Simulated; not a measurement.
# BSiH2 (doublet): inputs that go wrong at distance Si1–H4 = 1.656 Å

3 inputs are run for BSiH2 (doublet) as typed; the log has to tell whether the result can be used and what must change.

Computed with an electronic-structure code, Gaussian basis. Level: the settings change from run to run.

19 further runs of the same task are left out: 1 for a mislabelled method, 11 that didn't finish, 7 set aside as unsound or not needed.

### 1 What is computed

The geometry derives from a PBE0/def2-TZVP stationary point (not a proven minimum). One bond is set to the value named and the two fragments are kept rigid.

4 atoms, charge 0, spin multiplicity 2.

Atoms are counted from 1 here; the program's logs count them from 0.

Bond lengths: Si1–B2 1.954 Å, Si1–H3 1.501 Å, Si1–H4 1.656 Å. Angles: B2–Si1–H3 102.8°, B2–Si1–H4 102.8°, H3–Si1–H4 107.0°.

### 2 Try 1

Input file in.yaml:

```yaml
crystal:
  periodic: [false, false, false]
  atoms:
    - {symbol: Si, position_ang: [-0.087026, -0.003074, 0.493255]}
    - {symbol: B, position_ang: [0.086448, -0.003075, -1.452889]}
    - {symbol: H, position_ang: [0.707749, -1.209912, 0.898673]}
    - {symbol: H, position_ang: [0.789922, 1.328539, 0.940587]}
basis:
  gaussian: {orbitals: def2-SVP}
magnetization: {spin_polarized: false, initial_magnetization: 7}
hamiltonian: {xc: hf}
output: {forces: true, orbitals: {seedname: orbitals}}
```

On the command line:

```sh
$ dft run in.yaml --threads 1 --pin off --events-out ev --progress --plain --max-ram 2393MiB
```

Standard output:

```text
Functional definition: HF
  name "HF"
  cite "Fock, Z. Phys. 61, 126 (1930) doi:10.1007/BF01340294"
  parent pbe
  exchange = exact_x
  correlation = 0
415 factors; integrals over basis functions are off by at most 1.1e-3 eV
mean field evaluation 1: about -8543.6983 eV, gradient 1.4e1 eV
mean field evaluation 2: about -8543.7265 eV, gradient 1.4e1 eV
mean field evaluation 4: about -8546.0698 eV, gradient 1.5e0 eV
mean field evaluation 8: about -8546.1337 eV, gradient 5.2e-1 eV
mean field evaluation 16: about -8546.1840 eV, gradient 4.0e-3 eV
mean field evaluation 32: about -8546.1062 eV, gradient 5.9e-1 eV
mean field evaluation 64: about -8544.8208 eV, gradient 6.8e0 eV
mean field evaluation 96: about -8546.1664 eV, gradient 2.9e-1 eV
mean field -8546.18401675 eV, -314.0664698041 hartree, gradient 9.4e-6 eV, S^2 15.750000; 3 other end points of the search recorded, 0 dependent functions left out
the calculation of the forces begins
reference -8546.18401675 eV, -314.0664698041 hartree; 14, 7 occupied and 28, 35 virtual orbitals, 415 factors
Total energy: -8546.18401675 eV, -314.0664698041 hartree
Atom 0 at    -0.087026    -0.003074     0.493255 Å, force    -4.844371    -4.741054     2.179753 eV/Å
Atom 1 at     0.086448    -0.003075    -1.452889 Å, force     0.909836     0.782459    -2.683298 eV/Å
Atom 2 at     0.707749    -1.209912     0.898673 Å, force     0.604082    -1.200212     0.146622 eV/Å
Atom 3 at     0.789922     1.328539     0.940587 Å, force     3.330453     5.158807     0.356923 eV/Å
Dipole moment:     0.099748     0.050897     0.697170 e Å
```

Wall time 0.6 s (1 thread of Arm Neoverse V1, shared host).

What is wrong: The run converged, which proves nothing about the input. Far too many unpaired electrons are asked for. Its energy belongs to the state of multiplicity 8, not to the doublet that was meant. Fix: set initial_magnetization to that of the wanted state.

### 3 Try 2

Input file in.yaml:

```yaml
crystal:
  periodic: [false, false, false]
  atoms:
    - {symbol: Si, position_ang: [-0.087026, -0.003074, 0.493255]}
    - {symbol: B, position_ang: [0.086448, -0.003075, -1.452889]}
    - {symbol: H, position_ang: [0.707749, -1.209912, 0.898673]}
    - {symbol: H, position_ang: [0.789922, 1.328539, 0.940587]}
basis:
  gaussian: {orbitals: "6-31G*"}
magnetization: {spin_polarized: false, initial_magnetization: 1}
correlation: {method: fic_mrcisd_q, electrons: outside_noble_gas, active_space: {window: {electrons: 3, orbitals: 3}, states: [{multiplicity: 2, weights: [-1, 1]}]}}
scf: {lower_state_search: full}
```

Same command.

Standard output:

```text
Error: set 0 asks for 2 states and needs as many positive weights; it has [-1.0, 1.0]
```

It took 0.03 s on 1 thread of Arm Neoverse V1, shared host.

What is wrong: The run was refused. The list of states asked for (weights, spin or count) can't be met. Fix: mend what the message names.

### 4 Try 3

Input file in.yaml:

```yaml
crystal:
  periodic: [false, false, false]
  atoms:
    - {symbol: Si, position_ang: [0.136448, 0.046925, -1.152889]}
    - {symbol: B, position_ang: [0.086448, -0.003075, -1.452889]}
    - {symbol: H, position_ang: [0.707749, -1.209912, 0.898673]}
    - {symbol: H, position_ang: [0.789922, 1.328539, 0.940587]}
basis:
  gaussian: {orbitals: cc-pVDZ}
magnetization: {spin_polarized: true, initial_magnetization: 1}
correlation: {method: ccsd_t, electrons: outside_noble_gas}
accuracy: high
```

Launched as before.

Standard output, cut to the lines that bear on the results:

```text
Functional definition: HF
  name "HF"
  cite "Fock, Z. Phys. 61, 126 (1930) doi:10.1007/BF01340294"
  parent pbe
[...]
768 factors; integrals over basis functions are off by at most 3.6e-9 eV
[...]
mean field -7692.33591520 eV, -282.6881308310 hartree, gradient 2.1e-8 eV, S^2 1.499421; 13 other end points of the search recorded, 0 dependent functions left out
determinant -7692.33591520 eV, -282.6881308310 hartree, with singles and doubles -7695.76239847 eV, -282.8140517688 hartree
determinant -7691.88474854 eV, -282.6715507622 hartree, with singles and doubles -7695.27828893 eV, -282.7962610712 hartree
determinant -7691.82433208 eV, -282.6693304982 hartree, with singles and doubles -7695.20494350 eV, -282.7935656762 hartree
determinant -7689.82993253 eV, -282.5960376666 hartree, with singles and doubles -7693.27641650 eV, -282.7226936165 hartree
[...]
determinant -7691.88474854 eV, -282.6715507622 hartree, with singles and doubles -7695.37237155 eV, -282.7997185439 hartree
determinant -7690.68786565 eV, -282.6275661273 hartree, with singles and doubles -7695.61498588 eV, -282.8086344560 hartree
determinant -7690.58707947 eV, -282.6238623033 hartree, with singles and doubles -7695.55174953 eV, -282.8063105628 hartree
6 core orbitals not correlated: weight in the atoms' cores, before any rotation towards them, 0.856 or more for the frozen orbitals, at most 0.031 for the correlated occupied ones
reference -7692.33591520 eV, -282.6881308310 hartree; 5, 4 occupied and 31, 32 virtual orbitals, 768 factors
second order -2.73343087 eV of doubles, -0.00000000 eV of singles
cycle   1  -3.46246978 eV  change    5.6e-7 eV  update   4.6e-6
[...]
cycle  23  -3.46246784 eV  change  -3.4e-10 eV  update  8.2e-10
perturbative correction -0.11511823 eV, -0.0042305170 hartree
Total energy: -7695.91350127 eV, -282.8196046943 hartree
```

It took 9.5 s on 1 thread of Arm Neoverse V1, shared host.

Diagnosis: The run converged, which proves nothing about the input. One atom lies on top of another. The shortest distance is 0.31 Å, against 1.50 Å in the geometry of step 1. Its energy belongs to another geometry. Fix: restore its position.

### 5 Summary

```csv
try,level,ended,cause,time
1,HF/def2-SVP,converged,far too many unpaired electrons are asked for,0.6 s
2,"MRCISD+Q(3,3)/6-31G*",refused,"the list of states asked for (weights, spin or count) can't be met",0.03 s
3,CCSD(T) on UHF/cc-pVDZ,converged,one atom lies on top of another,9.5 s
```

2 converged, 1 refused. The input that converges on a wrong geometry or spin is the dangerous one: no error points at it, so geometry and ⟨S²⟩ have to be checked.
